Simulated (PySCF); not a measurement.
# C3H5 (cyclopropyl): UO3LYP-D4/def2-mTZVPP (sfX2C)

What is the energy difference between two shapes of C3H5 (cyclopropyl) at UO3LYP-D4/def2-mTZVPP (sfX2C)? 

Program for the calculation: PySCF 2.14.0.

6 further runs of the same task are left out: 1 that didn't finish, 5 set aside as unsound or not needed.

### 1 Starting point

C3H5: 8 atoms, total charge 0, spin state doublet. As SMILES, `[CH]1CC1`. Geometry: relaxed at PBE0-D4/def2-TZVP.

Bond lengths: C1–C2 1.459 Å, C1–C3 1.459 Å, C2–C3 1.523 Å, C1–H4 1.079 Å, C2–H5 1.087 Å, C2–H6 1.087 Å, C3–H7 1.087 Å, C3–H8 1.087 Å. Some angles: C1–C2–C3 58.5°, C2–C1–C3 62.9°, C1–C3–C2 58.5°, C1–C2–H5 119.2°, C1–C2–H6 118.9°, C3–C2–H5 119.0°, C3–C2–H6 116.7°, C2–C1–H4 132.7°, C3–C1–H4 132.7°, C1–C3–H7 118.9°.

### 2 The response to a field at UO3LYP-D4/def2-mTZVPP (sfX2C)

run.py reads:

```python
import numpy
from pyscf import gto, dft
from pyscf.prop.polarizability import uks

molecule = gto.Mole()
molecule.atom = [
    ('C', (-0.922400, -0.237300, -0.208900)),
    ('C', (0.037400, 0.758900, 0.254400)),
    ('C', (0.443600, -0.691200, 0.028700)),
    ('H', (-1.570500, -0.284700, -1.070600)),
    ('H', (0.388600, 1.518600, -0.439000)),
    ('H', (-0.013700, 1.097500, 1.285600)),
    ('H', (0.653200, -1.283800, 0.915000)),
    ('H', (1.075900, -0.935200, -0.820900)),
]
molecule.verbose = 4
molecule.spin = 1
molecule.basis = 'def2-mtzvpp'
molecule.max_memory = 1860
molecule.charge = 0
molecule.build()

myscf = dft.UKS(molecule, xc='o3lyp')
myscf = myscf.sfx2c1e()
myscf.disp = 'd4'
myscf.max_cycle = 100
myscf.kernel()
if not myscf.converged:
    myscf = myscf.newton().run(myscf.mo_coeff, myscf.mo_occ)

etot = myscf.e_tot
print('E = %.10f Eh' % etot)
pol = uks.Polarizability(myscf)
alpha = pol.polarizability()
print('isotropic polarizability %.4f bohr^3' % (numpy.trace(alpha) / 3))
alpha_w = pol.polarizability_with_freq(freq=0.0428)
```

Started as:

```sh
$ OMP_NUM_THREADS=1 python run.py
```

The log of the run:

```text
PySCF version 2.14.0

[INPUT] num. atoms = 8
[INPUT] num. electrons = 23
[INPUT] charge = 0
[INPUT] spin (= nelec alpha-beta = 2S) = 1
[INPUT] symmetry False subgroup None
[INPUT] Mole.unit = angstrom
[INPUT] Symbol           X                Y                Z      unit          X                Y                Z       unit  Magmom
[INPUT]  1 C     -0.922400000000  -0.237300000000  -0.208900000000 AA   -1.743083377299  -0.448432009359  -0.394763787422 Bohr   0.0
[INPUT]  2 C      0.037400000000   0.758900000000   0.254400000000 AA    0.070675757059   1.434113155932   0.480746326089 Bohr   0.0
[INPUT]  3 C      0.443600000000  -0.691200000000   0.028700000000 AA    0.838282508857  -1.306178697299   0.054235139775 Bohr   0.0
[INPUT]  4 H     -1.570500000000  -0.284700000000  -1.070600000000 AA   -2.967814878629  -0.538005027664  -2.023140788959 Bohr   0.0
[INPUT]  5 H      0.388600000000   1.518600000000  -0.439000000000 AA    0.734347572006   2.869738092765  -0.829589768684 Bohr   0.0
[INPUT]  6 H     -0.013700000000   1.097500000000   1.285600000000 AA   -0.025889247907   2.073974421710   2.429431905741 Bohr   0.0
[INPUT]  7 H      0.653200000000  -1.283800000000   0.915000000000 AA    1.234369104566  -2.426030398717   1.729099403977 Bohr   0.0
[INPUT]  8 H      1.075900000000  -0.935200000000  -0.820900000000 AA    2.033156337420  -1.767271871693  -1.551276175655 Bohr   0.0

nuclear repulsion = 69.4632680436515
number of shells = 42
number of NR pGTOs = 137
number of NR cGTOs = 82
basis = def2-mtzvpp
ecp = {}

******** <class 'pyscf.x2c.sfx2c1e.sfX2C1eUKS'> ********
method = sfX2C1eUKS
initial guess = minao
damping factor = 0
level_shift factor = 0
DIIS = <class 'pyscf.scf.diis.CDIIS'>
diis_start_cycle = 1
diis_space = 8
diis_damp = 0
SCF conv_tol = 1e-09
SCF conv_tol_grad = None
SCF max_cycles = 100
direct_scf = True
direct_scf_tol = 1e-13
number electrons alpha = 12  beta = 11
XC library pyscf.dft.libxc version 7.0.0
    S. Lehtola, C. Steigemann, M. J.T. Oliveira, and M. A.L. Marques.,  SoftwareX 7, 1–5 (2018)
XC functionals = o3lyp
    W.-M. Hoe, A. J. Cohen, and N. C. Handy.,  Chem. Phys. Lett. 341, 319–328 (2001)
    A. J. Cohen and N. C. Handy.,  Mol. Phys. 99, 607 (2001)
radial grids:
    Treutler-Ahlrichs [JCP 102, 346 (1995); DOI:10.1063/1.469408] (M4) radial grids

becke partition: Becke, JCP 88, 2547 (1988); DOI:10.1063/1.454033
pruning grids: <function nwchem_prune>
grids dens level: 3
symmetrized grids: False
atomic radii adjust function: <function treutler_atomic_radii_adjust>
small_rho_cutoff = 0

******** <class 'pyscf.x2c.sfx2c1e.SpinFreeX2CHelper'> ********
approx = 1e
xuncontract = 1
Set gradient conv threshold to 3.16228e-05
tot grids = 91400
Calc dispersion correction with DFTD4.
Parameters: xc=o3lyp, atm=True
init E= -117.508801770595
[... the frontier-level lines of each cycle are left out ...]


cycle= 1 E= -117.22694873672  delta_E= 0.282  |g|= 0.227  |ddm|= 1.53
cycle= 2 E= -117.209674205736  delta_E= 0.0173  |g|=  0.3  |ddm|= 0.439
cycle= 3 E= -117.258489024217  delta_E= -0.0488  |g|= 0.0156  |ddm|= 0.262
cycle= 4 E= -117.258649751774  delta_E= -0.000161  |g|= 0.00671  |ddm|= 0.0409
cycle= 5 E= -117.258675578686  delta_E= -2.58e-05  |g|= 0.00442  |ddm|= 0.0102
cycle= 6 E= -117.258686296593  delta_E= -1.07e-05  |g|= 0.00102  |ddm|= 0.00561
cycle= 7 E= -117.258687228  delta_E= -9.31e-07  |g|= 0.000188  |ddm|= 0.00187
cycle= 8 E= -117.2586872555  delta_E= -2.75e-08  |g|= 7.46e-05  |ddm|= 0.000587
cycle= 9 E= -117.258687259713  delta_E= -4.21e-09  |g|= 1.33e-05  |ddm|= 0.000168
cycle= 10 E= -117.258687259859  delta_E= -1.46e-10  |g|= 3.96e-06  |ddm|= 3.85e-05
Extra cycle  E= -117.258687259869  delta_E= -1.07e-11  |g|= 2.08e-06  |ddm|= 1.07e-05
converged SCF energy = -117.258687259869  <S^2> = 0.75371221  2S+1 = 2.0037088
E = -117.2586872599 Eh
Isotropic polarizability 31.3304765752
Polarizability anisotropy 5.2470486714
isotropic polarizability 31.3305 bohr^3
```

It took 38 s on 1 thread of AMD EPYC 7B13 (Zen 3), shared host; peak memory 0.51 GiB.

### 3 The distorted shape at the same level

calc.py reads:

```python
import numpy
from pyscf import gto, dft
from pyscf.prop.polarizability import uks

mol = gto.M(
    atom=[
    ('C', (-0.771332, -0.253176, -0.228551)),
    ('C', (-0.062370, 0.649386, 0.301367)),
    ('C', (0.544514, -0.777531, -0.098765)),
    ('H', (-1.500843, -0.366532, -1.064667)),
    ('H', (0.324169, 1.368765, -0.509119)),
    ('H', (-0.000209, 1.127432, 1.465440)),
    ('H', (0.618561, -1.375429, 0.847336)),
    ('H', (1.018649, -0.930380, -0.946706)),
],
    spin=1,
    basis='def2-mtzvpp',
    verbose=4,
    max_memory=1860,
)

calc0 = dft.UKS(mol, xc='o3lyp')
calc0 = calc0.x2c()
calc0.max_cycle = 100
calc0.disp = 'd4'
calc0.kernel()
if not calc0.converged:
    calc0 = calc0.newton().run(calc0.mo_coeff, calc0.mo_occ)

energy = calc0.e_tot
print(f'total energy: {energy:.8f} hartree')
pol = uks.Polarizability(calc0)
alpha = pol.polarizability()
print('isotropic polarizability %.4f bohr^3' % (numpy.trace(alpha) / 3))
alpha_w = pol.polarizability_with_freq(freq=0.0428)
```

Started as:

```sh
$ OMP_NUM_THREADS=1 python calc.py
```

The log of the run:

```text
PySCF version 2.14.0

[INPUT] num. atoms = 8
[INPUT] num. electrons = 23
[INPUT] charge = 0
[INPUT] spin (= nelec alpha-beta = 2S) = 1
[INPUT] symmetry False subgroup None
[INPUT] Mole.unit = angstrom
[INPUT] Symbol           X                Y                Z      unit          X                Y                Z       unit  Magmom
[INPUT]  1 C     -0.771332000000  -0.253176000000  -0.228551000000 AA   -1.457606231113  -0.478433301313  -0.431898795495 Bohr   0.0
[INPUT]  2 C     -0.062370000000   0.649386000000   0.301367000000 AA   -0.117862218389   1.227161689127   0.569501092982 Bohr   0.0
[INPUT]  3 C      0.544514000000  -0.777531000000  -0.098765000000 AA    1.028982330991  -1.469320643359  -0.186638800693 Bohr   0.0
[INPUT]  4 H     -1.500843000000  -0.366532000000  -1.064667000000 AA   -2.836182225971  -0.692645095889  -2.011929043862 Bohr   0.0
[INPUT]  5 H      0.324169000000   1.368765000000  -0.509119000000 AA    0.612590628074   2.586590978890  -0.962095474812 Bohr   0.0
[INPUT]  6 H     -0.000209000000   1.127432000000   1.465440000000 AA   -0.000394952760   2.130537704071   2.769280251983 Bohr   0.0
[INPUT]  7 H      0.618561000000  -1.375429000000   0.847336000000 AA    1.168910881337  -2.599184113784   1.601232975484 Bohr   0.0
[INPUT]  8 H      1.018649000000  -0.930380000000  -0.946706000000 AA    1.924967627062  -1.758163391773  -1.789015060482 Bohr   0.0

nuclear repulsion = 70.9692874783674
number of shells = 42
number of NR pGTOs = 137
number of NR cGTOs = 82
basis = def2-mtzvpp
ecp = {}

******** <class 'pyscf.x2c.sfx2c1e.sfX2C1eUKS'> ********
method = sfX2C1eUKS
initial guess = minao
damping factor = 0
level_shift factor = 0
DIIS = <class 'pyscf.scf.diis.CDIIS'>
diis_start_cycle = 1
diis_space = 8
diis_damp = 0
SCF conv_tol = 1e-09
SCF conv_tol_grad = None
SCF max_cycles = 100
direct_scf = True
direct_scf_tol = 1e-13
number electrons alpha = 12  beta = 11
XC library pyscf.dft.libxc version 7.0.0
    S. Lehtola, C. Steigemann, M. J.T. Oliveira, and M. A.L. Marques.,  SoftwareX 7, 1–5 (2018)
XC functionals = o3lyp
    W.-M. Hoe, A. J. Cohen, and N. C. Handy.,  Chem. Phys. Lett. 341, 319–328 (2001)
    A. J. Cohen and N. C. Handy.,  Mol. Phys. 99, 607 (2001)
radial grids:
    Treutler-Ahlrichs [JCP 102, 346 (1995); DOI:10.1063/1.469408] (M4) radial grids

becke partition: Becke, JCP 88, 2547 (1988); DOI:10.1063/1.454033
pruning grids: <function nwchem_prune>
grids dens level: 3
symmetrized grids: False
atomic radii adjust function: <function treutler_atomic_radii_adjust>
small_rho_cutoff = 0

******** <class 'pyscf.x2c.sfx2c1e.SpinFreeX2CHelper'> ********
approx = 1e
xuncontract = 1
Set gradient conv threshold to 3.16228e-05
tot grids = 91400
Calc dispersion correction with DFTD4.
Parameters: xc=o3lyp, atm=True
init E= -117.628835376025
[... the frontier-level lines of each cycle are left out ...]


cycle= 1 E= -117.138175026037  delta_E= 0.491  |g|= 0.291  |ddm|= 1.61
cycle= 2 E= -117.095150404873  delta_E= 0.043  |g|= 0.409  |ddm|= 0.86
cycle= 3 E= -117.187952412881  delta_E= -0.0928  |g|= 0.0153  |ddm|= 0.614
cycle= 4 E= -117.18810846659  delta_E= -0.000156  |g|= 0.00942  |ddm|= 0.0495
cycle= 5 E= -117.188147784338  delta_E= -3.93e-05  |g|= 0.00556  |ddm|= 0.0194
cycle= 6 E= -117.188164482433  delta_E= -1.67e-05  |g|= 0.00142  |ddm|= 0.00631
cycle= 7 E= -117.188165857762  delta_E= -1.38e-06  |g|= 0.000623  |ddm|= 0.00349
cycle= 8 E= -117.188166048351  delta_E= -1.91e-07  |g|= 0.000141  |ddm|= 0.000745
cycle= 9 E= -117.188166061644  delta_E= -1.33e-08  |g|= 3.14e-05  |ddm|= 0.000373
cycle= 10 E= -117.188166062461  delta_E= -8.17e-10  |g|= 7.64e-06  |ddm|= 7.85e-05
Extra cycle  E= -117.188166062505  delta_E= -4.46e-11  |g|= 5.25e-06  |ddm|= 4.08e-05
converged SCF energy = -117.188166062505  <S^2> = 0.75448021  2S+1 = 2.0044752
total energy: -117.18816606 hartree
Isotropic polarizability 33.0172487526
Polarizability anisotropy 4.76787260035
isotropic polarizability 33.0172 bohr^3
```

Run time: 39 s. Hardware: 1 thread of AMD EPYC 7B13 (Zen 3), shared host; peak memory 0.51 GiB.

### 4 What came out

At UO3LYP-D4/def2-mTZVPP (sfX2C):

```
                                             quantity          value
                            first shape: total energy  -117.25869 Eh
                           first shape: dipole moment         0.67 D
      first shape: HOMO energy (highest over α and β)       -5.39 eV
       first shape: LUMO energy (lowest over α and β)       -2.03 eV
                       first shape: dispersion energy  -11.71 kJ/mol
                                    first shape: ⟨S²⟩          0.754
              first shape: mean static polarisability     31.3 bohr³
    first shape: mean polarisability at ω = 0.0428 Eh     31.5 bohr³
                        distorted shape: total energy  -117.18817 Eh
                       distorted shape: dipole moment         0.51 D
  distorted shape: HOMO energy (highest over α and β)       -4.80 eV
   distorted shape: LUMO energy (lowest over α and β)       -1.91 eV
                   distorted shape: dispersion energy  -11.75 kJ/mol
                                distorted shape: ⟨S²⟩          0.754
          distorted shape: mean static polarisability     33.0 bohr³
distorted shape: mean polarisability at ω = 0.0428 Eh     33.3 bohr³
               energy change with the atoms displaced       1.919 eV
```

What this shows: With the atoms displaced the energy rises by 1.92 eV (44 kcal/mol). The first shape isn't relaxed at this level, so the change isn't measured from a minimum. Mulliken charges (first shape) run from -0.33 on C2 to +0.17 on H7; they depend strongly on the basis. Mulliken charges (distorted shape) run from -0.35 on C3 to +0.17 on H7.
